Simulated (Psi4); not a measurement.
# NS (Mononitrogen monosulfide): U-r2SCAN/cc-pVTZ

What is the vertical doublet–quartet gap of NS (Mononitrogen monosulfide) at U-r2SCAN/cc-pVTZ? 

The results are computed with Psi4 1.11.

4 further runs of the same task are left out: 4 that didn't finish.

**The experiment to reproduce.**

From NIST CCCBDB, for the gas: dipole moment 1.81 D.

The results are compared with them further down.

### 1 The molecule

NS: 2 atoms, total charge 0, spin state doublet. As SMILES, `[N]=S`. Geometry: relaxed at PBE0-D4/def2-TZVP.

Bond lengths: N1–S2 1.486 Å.

### 2 A single-point energy at U-r2SCAN/cc-pVTZ

calc.py

```python
import psi4

psi4.set_memory('2200 MB')
psi4.set_num_threads(1)
psi4.set_output_file('output.dat', False)

mol = psi4.geometry("""
0 2
N      0.000000     0.000000    -0.011220
S      0.000000     0.000000     1.474400
symmetry c1
no_reorient
no_com
""")

psi4.set_options({
    'basis': 'cc-pVTZ',
    'reference': 'uks',
    'puream': True,
    'e_convergence': 1e-09,
    'd_convergence': 1e-06,
    'scf_type': 'pk',
    'dft_radial_points': 99,
    'dft_spherical_points': 590,
    'maxiter': 150,
    'level_shift': 0.3,
    'level_shift_cutoff': 1e-09,
})

energy_value, wavefunction = psi4.energy('r2scan', return_wfn=True)
print(f'r2scan energy: {energy_value:.10f} Eh')
for k, v in sorted(psi4.core.scalar_variables().items()):
    print(f'{k:45s} {v:18.10f}')
```

On the command line:

```console
$ python calc.py
```

output.dat:

```text
[...]
  Running in c1 symmetry.
[...]
  Nuclear repulsion =   39.894352253631482
[...]
  Multiplicity = 2
[...]
  Nalpha       = 12
  Nbeta        = 11
[...]
    Number of basis functions: 64
[...]
   @UKS iter   1:  -452.56708857385956    1.95516e-02   1.20588e-02 ADIIS/DIIS/SHIFT
[...]
   @UKS iter  21:  -452.84391859291907   -4.10068e-10   1.73672e-07 DIIS/SHIFT
[...]
   @S^2 Observed:                7.567226295E-01
[...]
    Orbital Energies [Eh]
    ---------------------
    Alpha Occupied:
       1A    -88.637071     2A    -14.236975     3A     -7.928374
       4A     -5.874152     5A     -5.870752     6A     -5.869490
       7A     -0.913079     8A     -0.576417     9A     -0.383058
      10A     -0.373693    11A     -0.357565    12A     -0.189091
    Alpha Virtual:
      13A      0.134518    14A      0.330784    15A      0.569485
      16A      0.579664    17A      0.584480    18A      0.586745
      19A      0.591840    20A      0.636151    21A      0.705941
      22A      0.709936    23A      0.735728    24A      0.810487
      25A      0.828298    26A      1.114702    27A      1.157299
[...]
  @UKS Final Energy:  -452.84391859291907
   => Energetics <=
    Nuclear Repulsion Energy =             39.8943522536314816
    One-Electron Energy =                -702.7180817427990860
    Two-Electron Energy =                 242.4217421234362178
    DFT Exchange-Correlation Energy =     -32.4419312271876663
    Empirical Dispersion Energy =           0.0000000000000000
    VV10 Nonlocal Energy =                  0.0000000000000000
    Total Energy =                       -452.8439185929190671
[...]
 Multipole Moments:
 ------------------------------------------------------------------------------------
     Multipole            Electronic (a.u.)      Nuclear  (a.u.)        Total (a.u.)
 ------------------------------------------------------------------------------------
 L = 1.  Multiply by 2.5417464519 to convert [e a0] to [Debye]
 Dipole X            :         -0.0000000            0.0000000           -0.0000000
 Dipole Y            :          0.0000000            0.0000000            0.0000000
 Dipole Z            :        -43.7370084           44.4309761            0.6939677
 Magnitude           :                                                    0.6939677
[...]
```

On the terminal:

```text
r2scan energy: -452.8439185929 Eh
CURRENT ENERGY                                   -452.8439185929
CURRENT REFERENCE ENERGY                         -452.8439185929
DD SOLVATION ENERGY                                 0.0000000000
DFT FUNCTIONAL TOTAL ENERGY                      -452.8439185929
DFT TOTAL ENERGY                                 -452.8439185929
DFT VV10 ENERGY                                     0.0000000000
DFT XC ENERGY                                     -32.4419312272
GRID ELECTRONS ALPHA                               11.9999999500
GRID ELECTRONS BETA                                10.9999999555
GRID ELECTRONS TOTAL                               22.9999999055
NUCLEAR REPULSION ENERGY                           39.8943522536
ONE-ELECTRON ENERGY                              -702.7180817428
PCM POLARIZATION ENERGY                             0.0000000000
PE ENERGY                                           0.0000000000
SCF ITERATION ENERGY                             -452.8439185929
SCF ITERATIONS                                     21.0000000000
SCF TOTAL ENERGY                                 -452.8439185929
TWO-ELECTRON ENERGY                               242.4217421234
XC GRID RADIAL POINTS                              99.0000000000
XC GRID SPHERICAL POINTS                          590.0000000000
XC GRID TOTAL POINTS                           108960.0000000000
```

Run time: 37 s. Hardware: 1 thread of Intel Xeon at 2.50GHz (Skylake/Cascade Lake), shared host; peak memory 0.92 GiB.

### 3 The quartet at the same level

job.json

```json
{
 "schema_name": "qcschema_input",
 "schema_version": 1,
 "molecule": {
  "schema_name": "qcschema_molecule",
  "schema_version": 2,
  "symbols": ["N", "S"],
  "geometry": [0.0, 0.0, -0.02120273, 0.0, 0.0, 2.7862122],
  "molecular_charge": 0,
  "molecular_multiplicity": 4,
  "fix_symmetry": "c1",
  "fix_com": true,
  "fix_orientation": true
 },
 "driver": "energy",
 "model": {
  "method": "r2scan",
  "basis": "cc-pVTZ"
 },
 "keywords": {
  "reference": "uks",
  "puream": true,
  "e_convergence": 1e-09,
  "d_convergence": 1e-08,
  "scf_type": "pk",
  "dft_radial_points": 99,
  "dft_spherical_points": 590,
  "maxiter": 100,
  "scf_properties": ["LOWDIN_CHARGES", "MAYER_INDICES", "WIBERG_LOWDIN_INDICES"]
 }
}
```

On the command line:

```console
$ psi4 --qcschema job.json -n 1 --memory 2200MB
```

stdout:

```text
[...]
  Running in c1 symmetry.
[...]
  Nuclear repulsion =   39.894352203933032
[...]
  Multiplicity = 4
[...]
  Nalpha       = 13
  Nbeta        = 10
[...]
    Number of basis functions: 64
[...]
   @UKS iter   1:  -452.57095568482862    1.56845e-02   8.63926e-03 ADIIS/DIIS
[...]
   @UKS iter  23:  -452.71140839289637    3.97904e-13   7.65429e-09 DIIS
[...]
   @S^2 Observed:                3.767012856E+00
[...]
    Orbital Energies [Eh]
    ---------------------
    Alpha Occupied:
       1A    -88.647898     2A    -14.211551     3A     -7.938589
       4A     -5.891077     5A     -5.880611     6A     -5.878236
       7A     -0.954653     8A     -0.597314     9A     -0.439646
      10A     -0.396035    11A     -0.360817    12A     -0.226938
      13A     -0.194354
    Alpha Virtual:
      14A      0.017918    15A      0.243851    16A      0.253205
      17A      0.253401    18A      0.262308    19A      0.277259
      20A      0.322426    21A      0.373370    22A      0.402573
      23A      0.427657    24A      0.494749    25A      0.507747
[...]
  @UKS Final Energy:  -452.71140839289637
   => Energetics <=
    Nuclear Repulsion Energy =             39.8943522039330318
    One-Electron Energy =                -702.4566087631164919
    Two-Electron Energy =                 242.3954936901635335
    DFT Exchange-Correlation Energy =     -32.5446455238764898
    Empirical Dispersion Energy =           0.0000000000000000
    VV10 Nonlocal Energy =                  0.0000000000000000
    Total Energy =                       -452.7114083928963737
[...]
 Multipole Moments:
 ------------------------------------------------------------------------------------
     Multipole            Electronic (a.u.)      Nuclear  (a.u.)        Total (a.u.)
 ------------------------------------------------------------------------------------
 L = 1.  Multiply by 2.5417464519 to convert [e a0] to [Debye]
 Dipole X            :          0.0000000            0.0000000            0.0000000
 Dipole Y            :          0.0000000            0.0000000            0.0000000
 Dipole Z            :        -43.8258833           44.4309761            0.6050928
 Magnitude           :                                                    0.6050928
[...]
```

The result, in JSON:

```text
{
 "driver": "energy",
 "model": {
  "method": "r2scan",
  "basis": "cc-pVTZ"
 },
 "success": true,
 "return_result": -452.7114083928964,
 "properties": {
  "calcinfo_nbasis": 64,
  "calcinfo_nmo": 64,
  "calcinfo_nalpha": 13,
  "calcinfo_nbeta": 10,
  "calcinfo_natom": 2,
  "nuclear_repulsion_energy": 39.89435220393303,
  "return_energy": -452.7114083928964,
  "scf_one_electron_energy": -702.4566087631165,
  "scf_two_electron_energy": 242.39549369016353,
  "scf_xc_energy": -32.54464552387649,
  "scf_dipole_moment": [5.390659921294795e-10, 3.4321807806093446e-11, 0.6050927714545438],
  "scf_total_energy": -452.7114083928964,
  "scf_iterations": 23
 }
}
```

Wall time 43 s (1 thread of Intel Xeon at 2.50GHz (Skylake/Cascade Lake), shared host); peak memory 0.93 GiB.

### 4 What came out

At U-r2SCAN/cc-pVTZ:

| quantity | value |
| --- | --- |
| doublet: total energy | -452.84392 Eh |
| doublet: dipole moment | 1.76 D |
| doublet: HOMO energy (highest over α and β) | -5.15 eV |
| doublet: ⟨S²⟩ | 0.757 |
| quartet: total energy | -452.71141 Eh |
| quartet: dipole moment | 1.54 D |
| quartet: HOMO energy (highest over α and β) | -5.29 eV |
| quartet: ⟨S²⟩ | 3.767 |
| vertical energy of the quartet above the doublet | 3.606 eV |

At this shape the quartet lies 3.61 eV (83 kcal/mol) above the doublet. The measured dipole moment is 1.81 D (NIST CCCBDB); the computed value is 0.05 D (2.5 %) too low.
